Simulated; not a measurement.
GaSb:
```xyz
2
Lattice="0.0000 3.1069 3.1069 3.1069 0.0000 3.1069 3.1069 3.1069 0.0000" Properties=species:S:1:pos:R:3 pbc="T T T"
Sb     4.6604     4.6604     4.6604
Ga     0.0000     0.0000     0.0000
```

Relaxed with PBE. Special points in fractions of this cell's reciprocal vectors: Γ (0.000, 0.000, 0.000); X (0.500, 0.000, 0.500); U (0.625, 0.250, 0.625); K (0.375, 0.375, 0.750); L (0.500, 0.500, 0.500); W (0.500, 0.250, 0.750).

Q: List the band energies nearest the Fermi level at these points for the unnamed program at the PBE level (PAW).

A: In eV from the Fermi level; about four levels below and three above (degenerate sets whole), none deeper than 8.9 eV; points with the same levels are listed once.

```csv
k,below,above
Γ,-0.31 -0.02 -0.02 -0.02,2.78 2.78 2.78
X,-6.61 -2.43 -2.43,0.94 1.33 8.40 8.40
U,-6.44 -3.39 -2.06,1.43 3.80 6.40
L,-6.15 -1.09 -1.09,0.30 3.75 3.75
W,-8.88 -6.49 -3.15 -2.93,3.50 4.29 4.30
```

Space group F-43m (zinc blende). The PBE relaxation kept the symmetry of its start. The measured gap is 0.84 eV (E0, Γ; static lattice; as given in arXiv:2302.06325), which this level misses. The Fermi level of a semimetal is unsure by some 0.05 eV on such meshes. Spin–orbit coupling is left out wherever it is not named.

Potentials: the later of the program's two PAW sets.
